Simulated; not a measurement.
According to r²SCAN in a plane-wave PAW code, PtSe$_{2}$ in the CdI2 type structure (P-3m1) relaxes to a = 3.717 Å, c = 5.827 Å. Pt has 6 nearest neighbours from 2.51 Å (octahedral); Se has 3 nearest neighbours from 2.51 Å (trigonal pyramidal). Its formation energy from the elements is -0.46 eV/atom, with no fitted shifts.

It is gapped at this level: 0.55 eV (indirect).

Measured, for comparison: gap (eV) 0.00 [semimetal, ARPES; temperature not stated; as given in Two-dimensional noble-metal chalcogenides and phosphochalcogenides, Angew. Chem. Int. Ed. (2020), anie201914886, PMC7463173] against 0.55 (no spin–orbit coupling); a (Å) 3.727 [temperature not stated; as given in Torbjörn Björkman, The Journal of Chemical Physics (2014), arXiv:1406.2436] against 3.717; c (Å) 5.074 [temperature not stated; as given in Torbjörn Björkman, The Journal of Chemical Physics (2014), arXiv:1406.2436] against 5.827. The calculation is for a static lattice.

The cell was relaxed with r²SCAN under the symmetry of its start. No spin polarisation was allowed. A crystal of weakly bound layers computed without a dispersion correction: the cell and the soft elastic constants depend strongly on that. The references are the lowest solids computed at this level, not always the standard phases. Spin–orbit coupling is left out wherever it is not named.

Potentials: the earlier of the program's two PAW sets. The files were generated under PBE; for other functionals the program regenerates the frozen cores, and for LDA and PBEsol the local potential too.
